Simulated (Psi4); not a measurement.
# NO (nitric oxide) at UBHLYP/def2-TZVPPD

What is the vertical ionisation energy of NO (nitric oxide) at UBHLYP/def2-TZVPPD? 

The calculation is run with Psi4 1.11.

4 further runs of the same task are left out: 3 that didn't finish, 1 set aside as unsound or not needed.

**Measured values to compare with.**

From NIST CCCBDB, for the gas: dipole moment 0.15 D.

The runs below are set against these values where they give the same quantity.

### Step 1. The molecule

NO: 2 atoms, total charge 0, spin state doublet. As SMILES, `[N]=O`. The shape is that of a PBE0-D4/def2-TZVP optimisation.

Bond lengths: N1–O2 1.140 Å.

### Step 2. Energy and gradient at UBHLYP/def2-TZVPPD

The input, no.xyz:

```xyz
2
NO
N     -0.483620     0.177030    -0.243990
O      0.483620    -0.177030     0.243990
```

The input, run_ase.py:

```python
import numpy as np
from ase.calculators.psi4 import Psi4
from ase.io import read

a = read('no.xyz')
calc = Psi4(atoms=a, method='bhhlyp', basis='def2-TZVPPD', memory='2200MB', num_threads=1, charge=0, multiplicity=2, label='calc', reference='uks')
calc.psi4.set_options({'puream': True, 'e_convergence': 1e-09, 'd_convergence': 1e-08, 'scf_type': 'pk', 'dft_radial_points': 99, 'dft_spherical_points': 590, 'maxiter': 100})
a.calc = calc

forces = a.get_forces()
print(f'energy: {a.get_potential_energy():.6f} eV')
print('forces / eV A^-1')
print(np.round(forces, 5))
```

Started as:

```console
$ python run_ase.py
```

calc.dat:

```text
[...]
  Running in c1 symmetry.
[...]
  Nuclear repulsion =   26.000310596404553
[...]
  Multiplicity = 2
[...]
  Nalpha       = 8
  Nbeta        = 7
[...]
    Number of basis functions: 77
[...]
   @UKS iter   1:  -129.86338433776831   -4.95277e-01   2.73038e-03 ADIIS/DIIS
[...]
   @UKS iter  12:  -129.87961315640777   -2.32774e-11   7.94881e-09 DIIS
[...]
   @S^2 Observed:                7.561982848E-01
[...]
    Orbital Energies [Eh]
    ---------------------
    Alpha Occupied:
       1A    -19.827169     2A    -14.951969     3A     -1.408055
       4A     -0.805029     5A     -0.649880     6A     -0.584355
       7A     -0.581049     8A     -0.303181
    Alpha Virtual:
       9A     -0.042896    10A      0.065662    11A      0.086721
      12A      0.087202    13A      0.088387    14A      0.159483
      15A      0.304068    16A      0.304174    17A      0.333267
      18A      0.344115    19A      0.358368    20A      0.413107
      21A      0.456523    22A      0.458815    23A      0.469251
      24A      0.492358    25A      0.492853    26A      0.505441
[...]
  @UKS Final Energy:  -129.87961315640777
   => Energetics <=
    Nuclear Repulsion Energy =             26.0003105964045531
    One-Electron Energy =                -228.3800268368501634
    Two-Electron Energy =                  80.4469137161188144
    DFT Exchange-Correlation Energy =      -7.9468106320809628
    Empirical Dispersion Energy =           0.0000000000000000
    VV10 Nonlocal Energy =                  0.0000000000000000
    Total Energy =                       -129.8796131564077712
[...]
 Multipole Moments:
 ------------------------------------------------------------------------------------
     Multipole            Electronic (a.u.)      Nuclear  (a.u.)        Total (a.u.)
 ------------------------------------------------------------------------------------
 L = 1.  Multiply by 2.5417464519 to convert [e a0] to [Debye]
 Dipole X            :          0.0003917            0.0036674            0.0040591
 Dipole Y            :         -0.0001434           -0.0013425           -0.0014858
 Dipole Z            :          0.0001976            0.0018503            0.0020478
 Magnitude           :                                                    0.0047831
[...]
  -Total Gradient:
     Atom            X                  Y                   Z
    ------   -----------------  -----------------  -----------------
       1       -0.023286190350     0.008523953264    -0.011748061672
       2        0.023286266964    -0.008523981309     0.011748100325
[...]
```

The script printed:

```text
energy: -3534.204290 eV
forces / eV A^-1
[[ 1.19742 -0.43832  0.60411]
 [-1.19743  0.43832 -0.60411]]
```

Wall time 23 s (1 thread of Intel Xeon at 2.50GHz (Skylake/Cascade Lake), shared host); peak memory 0.53 GiB.

### Step 3. The singlet cation: a single-point energy at BHLYP/def2-TZVPPD

The input, calc.py:

```python
import psi4

psi4.set_memory(2200000000)
psi4.set_num_threads(1)
psi4.set_output_file('output.dat', False)

m = psi4.geometry("""
1 1
N     -0.91390935     0.33453822    -0.46107428
O      0.91390935    -0.33453822     0.46107428
units au
symmetry c1
""")

options = {'reference': 'rks', 'puream': True, 'e_convergence': 1e-09, 'd_convergence': 1e-08, 'scf_type': 'pk', 'dft_radial_points': 99, 'dft_spherical_points': 590}
psi4.set_options(options)

e_tot = psi4.energy("bhhlyp/def2-TZVPPD", molecule=m)
print('E =', round(e_tot, 9))
```

Started as:

```console
$ python calc.py
```

output.dat:

```text
[...]
  Running in c1 symmetry.
[...]
  Nuclear repulsion =   26.000310514228101
[...]
  Multiplicity = 1
[...]
  Nalpha       = 7
  Nbeta        = 7
[...]
    Number of basis functions: 77
[...]
   @RKS iter   1:  -129.46793755446339   -9.98304e-02   3.32553e-03 ADIIS/DIIS
[...]
   @RKS iter   9:  -129.50017158607469   -6.13909e-12   7.48615e-09 DIIS
[...]
    Orbital Energies [Eh]
    ---------------------
    Doubly Occupied:
       1A    -20.325499     2A    -15.477389     3A     -1.856161
       4A     -1.210145     5A     -1.015441     6A     -1.015441
       7A     -1.003088
[...]
  @RKS Final Energy:  -129.50017158607469
   => Energetics <=
    Nuclear Repulsion Energy =             26.0003105142281008
    One-Electron Energy =                -221.6468318506911714
    Two-Electron Energy =                  73.8442016183577863
    DFT Exchange-Correlation Energy =      -7.6978518679693995
    Empirical Dispersion Energy =           0.0000000000000000
    VV10 Nonlocal Energy =                  0.0000000000000000
    Total Energy =                       -129.5001715860746856
[...]
 Multipole Moments:
 ------------------------------------------------------------------------------------
     Multipole            Electronic (a.u.)      Nuclear  (a.u.)        Total (a.u.)
 ------------------------------------------------------------------------------------
 L = 1.  Multiply by 2.5417464519 to convert [e a0] to [Debye]
 Dipole X            :         -0.0000000            0.0000000           -0.0000000
 Dipole Y            :         -0.0000000           -0.0000000           -0.0000000
 Dipole Z            :         -0.2732960            0.0043215           -0.2689744
 Magnitude           :                                                    0.2689744
[...]
```

On the terminal:

```text
E = -129.500171586
```

Wall time 9.3 s (1 thread of Intel Xeon at 2.50GHz (Skylake/Cascade Lake), shared host); peak memory 0.51 GiB.

### Step 4. What came out

Level: UBHLYP/def2-TZVPPD.

| quantity | value |
| --- | --- |
| doublet NO: total energy | -129.87961 Eh |
| doublet NO: dipole moment | 0.01 D |
| doublet NO: HOMO energy (highest over α and β) | -8.25 eV |
| doublet NO: LUMO energy (lowest over α and β) | -1.17 eV |
| doublet NO: ⟨S²⟩ | 0.756 |
| doublet NO: largest force on an atom | 1.411 eV/Å |
| singlet cation: total energy | -129.50017 Eh |
| singlet cation: HOMO energy | -27.30 eV |
| singlet cation: LUMO energy | -12.45 eV |
| singlet cation: HOMO–LUMO gap | 14.84 eV |
| vertical ionisation energy (to the singlet cation) | 10.325 eV |

What this shows: The vertical ionisation energy comes to 10.33 eV (238 kcal/mol). The largest force (doublet NO) is 1.41 eV/Å: the shape isn't a stationary point for this species at this level. At UBHLYP/def2-TZVPPD: The measured dipole moment is 0.15 D (NIST CCCBDB); the computed value is 0.14 D (92 %) too low.
